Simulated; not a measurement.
# AlSiH (triplet): PBE, r2SCAN, PBE0 over a scan of the distance Al2–H3, 6-31G

Aim: run AlSiH (triplet) with these functionals over a scan of the distance Al2–H3, and hold them against the top wave-function level at the same points.

Program: an electronic-structure code, Gaussian basis. Level of theory: 6-31G, all electrons in the functionals. These are calculated values, not measurements.

Plan: PBE, r2SCAN, PBE0, at 1.301 Å; 1.416 Å; 1.599 Å; 1.794 Å; 1.949 Å; 2.196 Å; 2.546 Å; 3.011 Å; 3.600 Å; 4.390 Å; 5.438 Å.

22 further runs of the same task are left out: 3 for a mislabelled method, 1 for a known fault of the program, 13 that didn't finish, 5 set aside as unsound or not needed.

### 1 The geometry

The geometry derives from a PBE0/def2-TZVP stationary point (not a proven minimum). One bond is set to the value named and the two fragments are kept rigid.

3 atoms, charge 0, spin multiplicity 3.

Atoms are counted from 1 here; the program's logs count them from 0.

Bond lengths: Si1–Al2 2.333 Å, Al2–H3 1.599 Å. Angles: Si1–Al2–H3 180.0°.

No dispersion term is added.

The geometry shown and the zero of energy belong to the point 1.599 Å. The yardstick, FCI, and other wave-function levels (R restricted, U unrestricted, valence and pair active spaces) come from earlier runs.

### 2 PBE, 1.301 Å

The input, in.yaml:

```yaml
crystal:
  periodic: [false, false, false]
  atoms:
    - {symbol: Si, position_ang: [0.000000, 0.000000, 1.989311]}
    - {symbol: Al, position_ang: [0.000000, 0.000000, -0.344156]}
    - {symbol: H, position_ang: [0.000000, 0.000000, -1.645156]}
basis:
  gaussian: {orbitals: 6-31G}
magnetization: {spin_polarized: true, initial_magnetization: 2}
hamiltonian: {xc: {name: PBE}}
output: {orbitals: {seedname: orbitals}}
```

Command:

```bash
$ dft run in.yaml --threads 1 --pin off --events-out ev --progress --plain --max-ram 2393MiB
```

The log of the run, cut to the lines that bear on the results:

```text
Functional definition: PBE
  name "PBE"
  cite "Perdew, Burke & Ernzerhof, Phys. Rev. Lett. 77, 3865 (1996) doi:10.1103/PhysRevLett.77.3865"
  parent pbe
[...]
310 factors; integrals over basis functions are off by at most 1.5e-4 eV
[...]
mean field -14477.82089568 eV, -532.0501044969 hartree, gradient 6.6e-5 eV, S^2 2.003063; 3 other end points of the search recorded, 0 dependent functions left out
reference -14477.82093252 eV, -532.0501058506 hartree; 15, 13 occupied and 13, 15 virtual orbitals, 310 factors
Total energy: -14477.82093252 eV, -532.0501058506 hartree
```

Run time: 1.4 s. Hardware: 1 thread of Arm Neoverse V1, shared host.

From the report: ⟨S²⟩ of the determinant 2.003 (pure triplet: 2.00).

### 3 PBE, 1.416 Å

The input, in.yaml:

```yaml
crystal:
  periodic: [false, false, false]
  atoms:
    - {symbol: Si, position_ang: [0.000000, 0.000000, 2.027645]}
    - {symbol: Al, position_ang: [0.000000, 0.000000, -0.305822]}
    - {symbol: H, position_ang: [0.000000, 0.000000, -1.721822]}
basis:
  gaussian: {orbitals: 6-31G}
magnetization: {spin_polarized: true, initial_magnetization: 2}
hamiltonian: {xc: {name: PBE}}
output: {orbitals: {seedname: orbitals}}
```

Same command.

The log of the run, cut to the lines that bear on the results:

```text
Functional definition: PBE
  name "PBE"
  cite "Perdew, Burke & Ernzerhof, Phys. Rev. Lett. 77, 3865 (1996) doi:10.1103/PhysRevLett.77.3865"
  parent pbe
[...]
310 factors; integrals over basis functions are off by at most 1.2e-4 eV
[...]
mean field -14478.45098795 eV, -532.0732599605 hartree, gradient 8.1e-5 eV, S^2 2.002992; 3 other end points of the search recorded, 0 dependent functions left out
reference -14478.45102506 eV, -532.0732613245 hartree; 15, 13 occupied and 13, 15 virtual orbitals, 310 factors
Total energy: -14478.45102506 eV, -532.0732613245 hartree
```

Run time: 1.6 s. Hardware: 1 thread of Arm Neoverse V1, shared host.

From the report: ⟨S²⟩ of the determinant 2.003 (pure triplet: 2.00).

### 4 PBE, 1.599 Å

The input, in.yaml:

```yaml
crystal:
  periodic: [false, false, false]
  atoms:
    - {symbol: Si, position_ang: [0.000000, 0.000000, 2.088600]}
    - {symbol: Al, position_ang: [0.000000, 0.000000, -0.244867]}
    - {symbol: H, position_ang: [0.000000, 0.000000, -1.843733]}
basis:
  gaussian: {orbitals: 6-31G}
magnetization: {spin_polarized: true, initial_magnetization: 2}
hamiltonian: {xc: {name: PBE}}
output: {orbitals: {seedname: orbitals}}
```

The command is unchanged.

The log of the run, cut to the lines that bear on the results:

```text
Functional definition: PBE
  name "PBE"
  cite "Perdew, Burke & Ernzerhof, Phys. Rev. Lett. 77, 3865 (1996) doi:10.1103/PhysRevLett.77.3865"
  parent pbe
[...]
310 factors; integrals over basis functions are off by at most 1.4e-4 eV
[...]
mean field -14478.79765879 eV, -532.0859998790 hartree, gradient 4.2e-5 eV, S^2 2.002986; 0 other end points of the search recorded, 0 dependent functions left out
reference -14478.79769561 eV, -532.0860012320 hartree; 15, 13 occupied and 13, 15 virtual orbitals, 310 factors
Total energy: -14478.79769561 eV, -532.0860012320 hartree
```

It took 0.93 s on 1 thread of Arm Neoverse V1, shared host.

From the report: ⟨S²⟩ of the determinant 2.003 (pure triplet: 2.00).

### 5 PBE, 1.794 Å

The input, in.yaml:

```yaml
crystal:
  periodic: [false, false, false]
  atoms:
    - {symbol: Si, position_ang: [0.000000, 0.000000, 2.153645]}
    - {symbol: Al, position_ang: [0.000000, 0.000000, -0.179822]}
    - {symbol: H, position_ang: [0.000000, 0.000000, -1.973822]}
basis:
  gaussian: {orbitals: 6-31G}
magnetization: {spin_polarized: true, initial_magnetization: 2}
hamiltonian: {xc: {name: PBE}}
output: {orbitals: {seedname: orbitals}}
```

Same command.

The log of the run, cut to the lines that bear on the results:

```text
Functional definition: PBE
  name "PBE"
  cite "Perdew, Burke & Ernzerhof, Phys. Rev. Lett. 77, 3865 (1996) doi:10.1103/PhysRevLett.77.3865"
  parent pbe
[...]
310 factors; integrals over basis functions are off by at most 1.3e-4 eV
[...]
mean field -14478.68846788 eV, -532.0819871871 hartree, gradient 4.5e-5 eV, S^2 2.003324; 0 other end points of the search recorded, 0 dependent functions left out
reference -14478.68850395 eV, -532.0819885127 hartree; 15, 13 occupied and 13, 15 virtual orbitals, 310 factors
Total energy: -14478.68850395 eV, -532.0819885127 hartree
```

It took 0.78 s on 1 thread of Arm Neoverse V1, shared host.

From the report: ⟨S²⟩ of the determinant 2.003 (pure triplet: 2.00).

From 1.599 Å: +10.5 kJ/mol.

### 6 PBE, 1.949 Å

The input, in.yaml:

```yaml
crystal:
  periodic: [false, false, false]
  atoms:
    - {symbol: Si, position_ang: [0.000000, 0.000000, 2.205311]}
    - {symbol: Al, position_ang: [0.000000, 0.000000, -0.128156]}
    - {symbol: H, position_ang: [0.000000, 0.000000, -2.077156]}
basis:
  gaussian: {orbitals: 6-31G}
magnetization: {spin_polarized: true, initial_magnetization: 2}
hamiltonian: {xc: {name: PBE}}
output: {orbitals: {seedname: orbitals}}
```

Same command.

The log of the run, cut to the lines that bear on the results:

```text
Functional definition: PBE
  name "PBE"
  cite "Perdew, Burke & Ernzerhof, Phys. Rev. Lett. 77, 3865 (1996) doi:10.1103/PhysRevLett.77.3865"
  parent pbe
[...]
310 factors; integrals over basis functions are off by at most 1.2e-4 eV
[...]
mean field -14478.43415973 eV, -532.0726415348 hartree, gradient 5.6e-5 eV, S^2 2.004204; 0 other end points of the search recorded, 0 dependent functions left out
reference -14478.43419558 eV, -532.0726428524 hartree; 15, 13 occupied and 13, 15 virtual orbitals, 310 factors
Total energy: -14478.43419558 eV, -532.0726428524 hartree
```

It took 0.78 s on 1 thread of Arm Neoverse V1, shared host.

From the report: ⟨S²⟩ of the determinant 2.004 (pure triplet: 2.00).

From 1.599 Å: +35.1 kJ/mol.

### 7 PBE, 2.196 Å

The input, in.yaml:

```yaml
crystal:
  periodic: [false, false, false]
  atoms:
    - {symbol: Si, position_ang: [0.000000, 0.000000, 2.287645]}
    - {symbol: Al, position_ang: [0.000000, 0.000000, -0.045822]}
    - {symbol: H, position_ang: [0.000000, 0.000000, -2.241822]}
basis:
  gaussian: {orbitals: 6-31G}
magnetization: {spin_polarized: true, initial_magnetization: 2}
hamiltonian: {xc: {name: PBE}}
output: {orbitals: {seedname: orbitals}}
```

Same command.

The log of the run, cut to the lines that bear on the results:

```text
Functional definition: PBE
  name "PBE"
  cite "Perdew, Burke & Ernzerhof, Phys. Rev. Lett. 77, 3865 (1996) doi:10.1103/PhysRevLett.77.3865"
  parent pbe
[...]
310 factors; integrals over basis functions are off by at most 1.1e-4 eV
[...]
mean field -14477.91672747 eV, -532.0536262502 hartree, gradient 5.6e-6 eV, S^2 2.008997; 3 other end points of the search recorded, 0 dependent functions left out
reference -14477.91676328 eV, -532.0536275659 hartree; 15, 13 occupied and 13, 15 virtual orbitals, 310 factors
Total energy: -14477.91676328 eV, -532.0536275659 hartree
```

Run time: 1.5 s. Hardware: 1 thread of Arm Neoverse V1, shared host.

From the report: ⟨S²⟩ of the determinant 2.009 (pure triplet: 2.00).

From 1.599 Å: +85.0 kJ/mol.

### 8 PBE, 2.546 Å

The input, in.yaml:

```yaml
crystal:
  periodic: [false, false, false]
  atoms:
    - {symbol: Si, position_ang: [0.000000, 0.000000, -2.404311]}
    - {symbol: Al, position_ang: [0.000000, 0.000000, -0.070844]}
    - {symbol: H, position_ang: [0.000000, 0.000000, 2.475156]}
basis:
  gaussian: {orbitals: 6-31G}
magnetization: {spin_polarized: true, initial_magnetization: 2}
hamiltonian: {xc: {name: PBE}}
output: {orbitals: {seedname: orbitals}}
```

Launched as before.

The log of the run, cut to the lines that bear on the results:

```text
Functional definition: PBE
  name "PBE"
  cite "Perdew, Burke & Ernzerhof, Phys. Rev. Lett. 77, 3865 (1996) doi:10.1103/PhysRevLett.77.3865"
  parent pbe
[...]
310 factors; integrals over basis functions are off by at most 1.1e-4 eV
[...]
mean field -14477.18343052 eV, -532.0266780843 hartree, gradient 1.5e-5 eV, S^2 2.069387; 5 other end points of the search recorded, 0 dependent functions left out
reference -14477.18346507 eV, -532.0266793538 hartree; 15, 13 occupied and 13, 15 virtual orbitals, 310 factors
Total energy: -14477.18346507 eV, -532.0266793538 hartree
```

Wall time 1.9 s (1 thread of Arm Neoverse V1, shared host).

From the report: ⟨S²⟩ of the determinant 2.069 (pure triplet: 2.00).

From 1.599 Å: +155.7 kJ/mol.

### 9 PBE, 3.011 Å

The input, in.yaml:

```yaml
crystal:
  periodic: [false, false, false]
  atoms:
    - {symbol: Si, position_ang: [0.000000, 0.000000, -2.559311]}
    - {symbol: Al, position_ang: [0.000000, 0.000000, -0.225844]}
    - {symbol: H, position_ang: [0.000000, 0.000000, 2.785156]}
basis:
  gaussian: {orbitals: 6-31G}
magnetization: {spin_polarized: true, initial_magnetization: 2}
hamiltonian: {xc: {name: PBE}}
output: {orbitals: {seedname: orbitals}}
```

Launched as before.

The log of the run, cut to the lines that bear on the results:

```text
Functional definition: PBE
  name "PBE"
  cite "Perdew, Burke & Ernzerhof, Phys. Rev. Lett. 77, 3865 (1996) doi:10.1103/PhysRevLett.77.3865"
  parent pbe
[...]
310 factors; integrals over basis functions are off by at most 1.3e-4 eV
[...]
mean field -14476.54609519 eV, -532.0032564430 hartree, gradient 1.1e-5 eV, S^2 2.596773; 8 other end points of the search recorded, 0 dependent functions left out
reference -14476.54613041 eV, -532.0032577373 hartree; 15, 13 occupied and 13, 15 virtual orbitals, 310 factors
Total energy: -14476.54613041 eV, -532.0032577373 hartree
```

It took 4.3 s on 1 thread of Arm Neoverse V1, shared host.

From the report: ⟨S²⟩ of the determinant 2.597 (pure triplet: 2.00). The determinant is far from a pure spin state, so its energy mixes those of several spin states (harmless only where they are near-degenerate, as at dissociation).

From 1.599 Å: +217.2 kJ/mol.

### 10 PBE, 3.600 Å

The input, in.yaml:

```yaml
crystal:
  periodic: [false, false, false]
  atoms:
    - {symbol: Si, position_ang: [0.000000, 0.000000, -2.755645]}
    - {symbol: Al, position_ang: [0.000000, 0.000000, -0.422178]}
    - {symbol: H, position_ang: [0.000000, 0.000000, 3.177822]}
basis:
  gaussian: {orbitals: 6-31G}
magnetization: {spin_polarized: true, initial_magnetization: 2}
hamiltonian: {xc: {name: PBE}}
output: {orbitals: {seedname: orbitals}}
```

Launched as before.

The log of the run, cut to the lines that bear on the results:

```text
Functional definition: PBE
  name "PBE"
  cite "Perdew, Burke & Ernzerhof, Phys. Rev. Lett. 77, 3865 (1996) doi:10.1103/PhysRevLett.77.3865"
  parent pbe
[...]
310 factors; integrals over basis functions are off by at most 2.6e-4 eV
[...]
mean field -14476.29006236 eV, -531.9938474099 hartree, gradient 1.5e-5 eV, S^2 2.933676; 6 other end points of the search recorded, 0 dependent functions left out
reference -14476.29009981 eV, -531.9938487860 hartree; 15, 13 occupied and 13, 15 virtual orbitals, 310 factors
Total energy: -14476.29009981 eV, -531.9938487860 hartree
```

It took 3.6 s on 1 thread of Arm Neoverse V1, shared host.

From the report: ⟨S²⟩ of the determinant 2.934 (pure triplet: 2.00). The determinant is far from a pure spin state, so its energy mixes those of several spin states (harmless only where they are near-degenerate, as at dissociation).

From 1.599 Å: +241.9 kJ/mol.

### 11 PBE, 4.390 Å

The input, in.yaml:

```yaml
crystal:
  periodic: [false, false, false]
  atoms:
    - {symbol: Si, position_ang: [0.000000, 0.000000, -3.018978]}
    - {symbol: Al, position_ang: [0.000000, 0.000000, -0.685511]}
    - {symbol: H, position_ang: [0.000000, 0.000000, 3.704489]}
basis:
  gaussian: {orbitals: 6-31G}
magnetization: {spin_polarized: true, initial_magnetization: 2}
hamiltonian: {xc: {name: PBE}}
output: {orbitals: {seedname: orbitals}}
```

Same command.

The log of the run, cut to the lines that bear on the results:

```text
Functional definition: PBE
  name "PBE"
  cite "Perdew, Burke & Ernzerhof, Phys. Rev. Lett. 77, 3865 (1996) doi:10.1103/PhysRevLett.77.3865"
  parent pbe
[...]
311 factors; integrals over basis functions are off by at most 1.0e-4 eV
[...]
mean field -14476.23006896 eV, -531.9916426931 hartree, gradient 1.6e-5 eV, S^2 2.995107; 5 other end points of the search recorded, 0 dependent functions left out
reference -14476.23010853 eV, -531.9916441473 hartree; 15, 13 occupied and 13, 15 virtual orbitals, 311 factors
Total energy: -14476.23010853 eV, -531.9916441473 hartree
```

It took 3.9 s on 1 thread of Arm Neoverse V1, shared host.

From the report: ⟨S²⟩ of the determinant 2.995 (pure triplet: 2.00). The determinant is far from a pure spin state, so its energy mixes those of several spin states (harmless only where they are near-degenerate, as at dissociation).

From 1.599 Å: +247.7 kJ/mol.

### 12 PBE, 5.438 Å

The input, in.yaml:

```yaml
crystal:
  periodic: [false, false, false]
  atoms:
    - {symbol: Si, position_ang: [0.000000, 0.000000, -3.368311]}
    - {symbol: Al, position_ang: [0.000000, 0.000000, -1.034844]}
    - {symbol: H, position_ang: [0.000000, 0.000000, 4.403156]}
basis:
  gaussian: {orbitals: 6-31G}
magnetization: {spin_polarized: true, initial_magnetization: 2}
hamiltonian: {xc: {name: PBE}}
output: {orbitals: {seedname: orbitals}}
```

Launched as before.

The log of the run, cut to the lines that bear on the results:

```text
Functional definition: PBE
  name "PBE"
  cite "Perdew, Burke & Ernzerhof, Phys. Rev. Lett. 77, 3865 (1996) doi:10.1103/PhysRevLett.77.3865"
  parent pbe
[...]
310 factors; integrals over basis functions are off by at most 2.5e-4 eV
[...]
mean field -14476.21376707 eV, -531.9910436096 hartree, gradient 1.4e-5 eV, S^2 3.000866; 4 other end points of the search recorded, 0 dependent functions left out
reference -14476.21381035 eV, -531.9910452000 hartree; 15, 13 occupied and 13, 15 virtual orbitals, 310 factors
Total energy: -14476.21381035 eV, -531.9910452000 hartree
```

Wall time 3.8 s (1 thread of Arm Neoverse V1, shared host).

From the report: ⟨S²⟩ of the determinant 3.001 (pure triplet: 2.00). The determinant is far from a pure spin state, so its energy mixes those of several spin states (harmless only where they are near-degenerate, as at dissociation).

From 1.599 Å: +249.3 kJ/mol.

### 13 r2SCAN, 1.301 Å

The input, in.yaml:

```yaml
crystal:
  periodic: [false, false, false]
  atoms:
    - {symbol: Si, position_ang: [0.000000, 0.000000, 1.989311]}
    - {symbol: Al, position_ang: [0.000000, 0.000000, -0.344156]}
    - {symbol: H, position_ang: [0.000000, 0.000000, -1.645156]}
basis:
  gaussian: {orbitals: 6-31G}
magnetization: {spin_polarized: true, initial_magnetization: 2}
hamiltonian: {xc: {name: r2SCAN}}
output: {forces: true}
```

Same command.

The log of the run:

```text
Functional definition: r2SCAN
  name "r2SCAN"
  cite "Furness, Kaplan, Ning, Perdew & Sun, J. Phys. Chem. Lett. 11, 8208 (2020) doi:10.1021/acs.jpclett.0c02405"
  cite "Furness, Kaplan, Ning, Perdew & Sun, J. Phys. Chem. Lett. 11, 9248 (2020) doi:10.1021/acs.jpclett.0c03077"
  parent r2scan
  parameter k0 = 0.174
  parameter k1 = 0.065
  parameter a1 = 4.9479
  exchange = r2scan_x(k0 = k0, k1 = k1, a1 = a1)
  correlation = r2scan_c
310 factors; integrals over basis functions are off by at most 1.5e-4 eV
mean field evaluation 1: about -14483.2708 eV, gradient 8.2e0 eV
mean field evaluation 2: about -14481.6698 eV, gradient 1.4e1 eV
mean field evaluation 4: about -14484.0017 eV, gradient 3.0e-1 eV
mean field evaluation 8: about -14483.9996 eV, gradient 2.9e-2 eV
mean field evaluation 16: about -14482.3666 eV, gradient 4.2e0 eV
mean field evaluation 32: about -14483.2974 eV, gradient 1.5e0 eV
mean field -14483.99964785 eV, -532.2771694510 hartree, gradient 3.2e-5 eV, S^2 2.007608; 4 other end points of the search recorded, 0 dependent functions left out
the calculation of the forces begins
reference -14483.99966314 eV, -532.2771700129 hartree; 15, 13 occupied and 13, 15 virtual orbitals, 310 factors
Total energy: -14483.99966314 eV, -532.2771700129 hartree
Atom 0 at     0.000000     0.000000     1.989311 Å, force    -0.000000    -0.000000     0.699018 eV/Å
Atom 1 at     0.000000     0.000000    -0.344156 Å, force     0.000000     0.000000     6.649643 eV/Å
Atom 2 at     0.000000     0.000000    -1.645156 Å, force    -0.000000    -0.000000    -7.348661 eV/Å
Dipole moment:    -0.000000    -0.000000    -0.521963 e Å
```

Run time: 4.4 s. Hardware: 1 thread of Arm Neoverse V1, shared host.

From the report: ⟨S²⟩ of the determinant 2.008 (pure triplet: 2.00).

### 14 r2SCAN, 1.416 Å

The input, in.yaml:

```yaml
crystal:
  periodic: [false, false, false]
  atoms:
    - {symbol: Si, position_ang: [0.000000, 0.000000, 2.027645]}
    - {symbol: Al, position_ang: [0.000000, 0.000000, -0.305822]}
    - {symbol: H, position_ang: [0.000000, 0.000000, -1.721822]}
basis:
  gaussian: {orbitals: 6-31G}
magnetization: {spin_polarized: true, initial_magnetization: 2}
hamiltonian: {xc: {name: r2SCAN}}
```

Launched as before.

The log of the run, cut to the lines that bear on the results:

```text
Functional definition: r2SCAN
  name "r2SCAN"
  cite "Furness, Kaplan, Ning, Perdew & Sun, J. Phys. Chem. Lett. 11, 8208 (2020) doi:10.1021/acs.jpclett.0c02405"
  cite "Furness, Kaplan, Ning, Perdew & Sun, J. Phys. Chem. Lett. 11, 9248 (2020) doi:10.1021/acs.jpclett.0c03077"
  parent r2scan
[...]
310 factors; integrals over basis functions are off by at most 1.2e-4 eV
[...]
mean field -14484.61629517 eV, -532.2998308220 hartree, gradient 6.4e-5 eV, S^2 2.007377; 0 other end points of the search recorded, 0 dependent functions left out
reference -14484.61631035 eV, -532.2998313798 hartree; 15, 13 occupied and 13, 15 virtual orbitals, 310 factors
Total energy: -14484.61631035 eV, -532.2998313798 hartree
```

Run time: 2 s. Hardware: 1 thread of Arm Neoverse V1, shared host.

From the report: ⟨S²⟩ of the determinant 2.007 (pure triplet: 2.00).

### 15 r2SCAN, 1.599 Å

The input, in.yaml:

```yaml
crystal:
  periodic: [false, false, false]
  atoms:
    - {symbol: Si, position_ang: [0.000000, 0.000000, 2.088600]}
    - {symbol: Al, position_ang: [0.000000, 0.000000, -0.244867]}
    - {symbol: H, position_ang: [0.000000, 0.000000, -1.843733]}
basis:
  gaussian: {orbitals: 6-31G}
magnetization: {spin_polarized: true, initial_magnetization: 2}
hamiltonian: {xc: {name: r2SCAN}}
output: {forces: true}
```

The command is unchanged.

The log of the run:

```text
Functional definition: r2SCAN
  name "r2SCAN"
  cite "Furness, Kaplan, Ning, Perdew & Sun, J. Phys. Chem. Lett. 11, 8208 (2020) doi:10.1021/acs.jpclett.0c02405"
  cite "Furness, Kaplan, Ning, Perdew & Sun, J. Phys. Chem. Lett. 11, 9248 (2020) doi:10.1021/acs.jpclett.0c03077"
  parent r2scan
  parameter k0 = 0.174
  parameter k1 = 0.065
  parameter a1 = 4.9479
  exchange = r2scan_x(k0 = k0, k1 = k1, a1 = a1)
  correlation = r2scan_c
310 factors; integrals over basis functions are off by at most 1.4e-4 eV
mean field evaluation 1: about -14484.2301 eV, gradient 7.9e0 eV
mean field evaluation 2: about -14481.8951 eV, gradient 1.6e1 eV
mean field evaluation 4: about -14484.9359 eV, gradient 4.7e-1 eV
mean field evaluation 8: about -14484.9361 eV, gradient 8.7e-3 eV
mean field evaluation 16: about -14484.9361 eV, gradient 1.9e-5 eV
mean field -14484.93608475 eV, -532.3115828723 hartree, gradient 1.9e-5 eV, S^2 2.007115; 0 other end points of the search recorded, 0 dependent functions left out
the calculation of the forces begins
reference -14484.93609972 eV, -532.3115834222 hartree; 15, 13 occupied and 13, 15 virtual orbitals, 310 factors
Total energy: -14484.93609972 eV, -532.3115834222 hartree
Atom 0 at     0.000000     0.000000     2.088600 Å, force    -0.000000    -0.000000     0.790444 eV/Å
Atom 1 at     0.000000     0.000000    -0.244867 Å, force     0.000000     0.000000    -0.541606 eV/Å
Atom 2 at     0.000000     0.000000    -1.843733 Å, force    -0.000000     0.000000    -0.248838 eV/Å
Dipole moment:    -0.000000    -0.000000    -0.400223 e Å
```

Run time: 2.3 s. Hardware: 1 thread of Arm Neoverse V1, shared host.

From the report: ⟨S²⟩ of the determinant 2.007 (pure triplet: 2.00).

(Continued in part 2 of 3.)
